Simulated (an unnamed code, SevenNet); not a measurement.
Rock-salt EuSe, bulk modulus B0

Reference value: 52 GPa (measured, room temperature, no zero-point or thermal correction; as tabulated in arXiv:1003.2039).

```tsv
level (code)	value (GPa)	cell (Å³/atom)	difference (%)
SevenNet-0 (SevenNet)	40.0	28.99	-23
SevenNet-l3i5 (SevenNet)	38.1	28.81	-27
LDA (unnamed code)	56.9	25.59	+9.4
PBE (unnamed code)	43.1	28.49	-17.1
PBEsol (unnamed code)	50.5	26.65	-2.9
HSE06 (unnamed code)	43.6	29.96	-16.2
PBE0 (unnamed code)	44.0	29.96	-15.4
```

The reference is not for a static lattice or low temperature, so close values are not ranked against it. Off by more than 20 % (a bound picked here): SevenNet-0 (-23 %), SevenNet-l3i5 (-27 %).

The measured value isn't corrected to a static lattice, so vibrations enter the comparison. A static lattice is as a rule stiffer than a warm one, by over a tenth in soft solids. Spin-polarised runs: LDA (parallel moments), PBE (parallel moments), PBEsol (parallel moments), HSE06 (parallel moments), PBE0 (parallel moments). LDA, PBE, PBEsol, HSE06, PBE0: the magnetic order was assumed, not searched for or taken from measurement. LDA, PBE, PBEsol: the 4f shell is treated without U or exact exchange, so its levels and filling can be wrong. PBE0 gives the half-filled 4f shell expected of Eu²⁺, with 7.0 μB per cell and a gap of 1.6 eV. Each level is taken at its own relaxed cell. Cutoffs and k meshes differ between the levels. The unnamed code's density-functional and Hartree–Fock values are scalar-relativistic unless marked +SOC, with PAW data made under PBE.

Machine-learned potentials (SevenNet-0, SevenNet-l3i5) are trained on DFT data, which may include these solids.

Differences are worked out from the printed values.

The unnamed code is a quantum-chemistry and plane-wave program.
